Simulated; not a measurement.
According to LDA (plane waves, PAW), Ru in the hcp (Mg type) structure (P6_3/mmc) relaxes to a = 2.675 Å, c = 4.226 Å. Ru has 12 nearest neighbours from 2.62 Å (anticuboctahedral).

Electronic character: metallic (no gap).

The bulk modulus is 366 GPa. The relaxed-ion elastic constants in GPa are C11 = 659, C12 = 217, C13 = 202, C33 = 739, C44 = 213. The elastic constants imply a Debye temperature near 587 K.

Measured, for comparison: V (Å³/atom) 13.45 [static lattice; 0 K; as given in K. Lejaeghere, V. Van Speybroeck, G. Van Oost et al., Critical reviews in solid state and materials sciences (2013), arXiv:1204.2733] against 13.09; B₀ (GPa) 318 [static lattice; 0 K; as given in Vázquez-Parga, Fernández-Martínez, Viñes, J. Chem. Theory Comput. (2023), doi:10.1021/acs.jctc.3c00612] against 366; C11 (GPa) 563 [temperature not stated; as given in Michael J. Mehl, Dimitrios A. Papaconstantopoulos, Physical review. B, Condensed matter (1996), arXiv:mtrl-th/9602003] against 659. The calculation is for a static lattice.

The cell was relaxed with LDA under the symmetry of its start. No spin polarisation was allowed. As this level gives no gap, shear constants depend on the k-mesh and smearing (Fermi–Dirac, 0.1 eV here). Axis ratios of metals converge slowly with the k-mesh, so a and c are less sure than the volume. Scalar-relativistic: spin–orbit coupling is off unless named, which matters more the heavier the elements.

Potentials: the later of the program's two PAW sets.
